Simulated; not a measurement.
Data sheet: Fe₃Pt (DFT)

Fe3Pt:
```
CELL_PARAMETERS angstrom
      3.66693     0.00000     0.00000
      0.00000     3.66693     0.00000
      0.00000     0.00000     3.66693
ATOMIC_POSITIONS crystal
  Fe 0.00000 0.50000 0.50000
  Fe 0.50000 0.00000 0.50000
  Fe 0.50000 0.50000 0.00000
  Pt 0.00000 0.00000 0.00000
```
The run is spin-polarised; directions of the spins, atom by atom: ↑ ↑ ↑ ↑.

Space group Pm-3m (No. 221), Cu3Au type; conventional cell a = 3.667 Å, b = 3.667 Å, c = 3.667 Å, α = 90.00°, β = 90.00°, γ = 90.00°.

Method: DFT-PBEsol with PAW potentials. Structure relaxed to zero pressure with the same functional. Other levels are named where they apply.

**Cell and energy**

| Quantity | Result |
|---|---|
| Volume per atom | 12.33 Å³ |
| Density | 12.21 g/cm³ |
| Formation energy from the elements (no fitted shifts) | -3.5 kJ/mol of atoms |

**Electronic structure**

| Item | Value |
|---|---|
| Electronic character | metallic (no gap) |
| Density of states at the Fermi level | 1.1 states/eV per atom (mean over ±0.08 eV) |

**Magnetism**

| Property | Result |
|---|---|
| Magnetic order | ferromagnetic |
| Net moment | 1.97 μB per atom |

**Mechanics**

| Item | Value |
|---|---|
| Elastic constants (relaxed ions, GPa) | C11 = 208, C12 = 150, C44 = 103 |
| Mechanical stability | stable (all eigenvalues of C positive) |
| Hill bulk and shear moduli | 170 and 62.1 GPa |
| Young's modulus | 166 GPa |
| Poisson's ratio | 0.34 |
| Debye temperature from the elastic constants | 326 K |

Measured values beside these (the calculation is for a static lattice, so differences also hold thermal and zero-point effects unless the basis says static lattice):

| quantity | measured | PBEsol | basis and source |
|---|---|---|---|
| ΔH_f (eV/atom) | -0.10 | -0.04 | room temperature; 298 K; as given in Amanda Wang, Ryan Kingsbury, Matthew McDermott et al., Scientific Reports (2021), doi:10.1038/s41598-021-94550-5 |

The workflow started from an entry of the Crystallography Open Database (COD), which files this formula under 2 space groups. Whether it is the stable phase at ambient conditions was not checked. The cell was relaxed with PBEsol under the symmetry of its start; whether a distortion lowers the energy is not shown. The final state is ferromagnetic, chosen from 4 collinear starts compared on coarse meshes (ties went to the first, and starts can fall back to one state), not a proven ground state. As this level gives no gap, shear constants depend on the k-mesh and smearing (Fermi–Dirac, 0.1 eV here). On the denser mesh and wider smearing of the elastic run this cell carries a stress of 0.3 GPa. The references are the lowest solids computed at this level, not always the standard phases. Spin–orbit coupling is left out wherever it is not named.

Potentials: the later of the program's two PAW sets.
